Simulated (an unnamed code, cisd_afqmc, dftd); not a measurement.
System: SiCl4, charge 0, singlet. SiCl4 (SMILES Cl[Si](Cl)(Cl)Cl).
B3LYP-D3(BJ)/def2-TZVP minimum from the unnamed code:
```xyz
5

Si     0.0000     0.0000     0.0000
Cl     1.1509     1.1792     1.1899
Cl    -1.1704    -1.1928     1.1569
Cl     1.1958    -1.1539    -1.1703
Cl    -1.1763     1.1675    -1.1765
```

Wanted: enthalpy of formation at 298 K (by atomisation, with harmonic B3LYP-D3(BJ) thermal terms and the atoms' measured values of the G2/97 table; no spin-orbit terms), in kcal/mol. Radicals and triplets start from unrestricted determinants; spin-orbit coupling is neglected. Cores are frozen in correlated methods. Rows without X2C or -DK are non-relativistic. AFQMC is phaseless with a CISD trial state; ± is one standard error, without the phaseless bias. Outlying blocks are dropped, and bars are widened where a walk drifts. Over all cases where full CI ran beside it in this data, AFQMC minus full CI had a median of +0.1 mEh and passed +0.4 mEh in a tenth of the cases. CBS(X,Y): correlation extrapolated as X^-3, Hartree-Fock from the larger set. A bracket is a step between two methods taken in the basis named. The functionals are non-relativistic, so their misses hold any scalar relativity. '+ core + X2C': CCSD(T) terms for core correlation (cc-pwCVTZ, 1s frozen past Ne) and scalar relativity (cc-pVTZ-DK).

Measured: -158.4 kcal/mol, -662.7 kJ/mol (G2/97 table in ASE (Curtiss et al.)); atomic spin-orbit terms, which the calculations lack, would raise the computed values.

```
level                                                                                               program  enthalpy of formation at 298 K (kcal/mol)  error against that value
--------------------------------------------------------------------------------------  -------------------  -----------------------------------------  ------------------------
B3LYP/def2-TZVPD                                                                                    unnamed                                     -139.0                      19.4
PBE0-D3(BJ)/def2-TZVPD                                                                      unnamed + dftd3                                     -162.8                      -4.4
wB97X-V/def2-TZVPD                                                                                  unnamed                                     -163.3                      -4.9
CCSD(T)/cc-pV(D+d)Z                                                                                 unnamed                                     -112.8                      45.6
AFQMC/CISD/cc-pV(T+d)Z                                                                           cisd_afqmc                               -143.8 ± 0.4                      14.6
CCSD(T)/CBS(cc-pV(T+d)Z,cc-pV(Q+d)Z) + [AFQMC/CISD - CCSD(T)]/cc-pV(T+d)Z              unnamed + cisd_afqmc                               -166.0 ± 0.4                      -7.6
CCSD(T)/CBS(cc-pV(T+d)Z,cc-pV(Q+d)Z) + [AFQMC/CISD - CCSD(T)]/cc-pV(T+d)Z + core + X2C  unnamed + cisd_afqmc                               -164.7 ± 0.4                      -6.3
```

The highest level lies 6.3 kcal/mol below the tabulated value, which was not checked at its source. The missing spin-orbit terms of the Si atom and the four Cl atoms account for a good part of that gap; the basis extrapolation and the tabulated atomic values may also contribute.
